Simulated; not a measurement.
With DFT-HSE06 with PAW potentials, KF in the rock salt structure (Fm-3m) relaxes to a = 5.369 Å. K has 6 nearest neighbours from 2.68 Å (octahedral); F has 6 nearest neighbours from 2.68 Å (octahedral).

It is gapped at this level: 8.10 eV (direct). The valence maximum lies at Γ and the conduction minimum at Γ.

The bulk modulus is 31.6 GPa. Bader charges are K +0.88, F -0.88 e.

Measured, for comparison: gap (eV) 10.90 [temperature not stated; as given in David Koller, Peter Blaha, Fabien Tran, Journal of Physics Condensed Matter (2013), arXiv:1304.4470] against 8.10; a (Å) 5.311 [0 K or low temperature; as given in Klaus Doll, Hermann Stoll, Physical review. B, Condensed matter (1997), arXiv:cond-mat/9707218] against 5.369; B₀ (GPa) 34.2 [0 K or low temperature; 4 K; as given in Klaus Doll, Hermann Stoll, Physical review. B, Condensed matter (1997), arXiv:cond-mat/9707218] against 31.6. The calculation is for a static lattice.

The HSE06 relaxation kept the symmetry of its start. The hybrid was solved on a coarse mesh, the path and, where they were found, the r²SCAN edge points; its band edges are the extreme levels among these.

Potentials: the later of the program's two PAW sets.
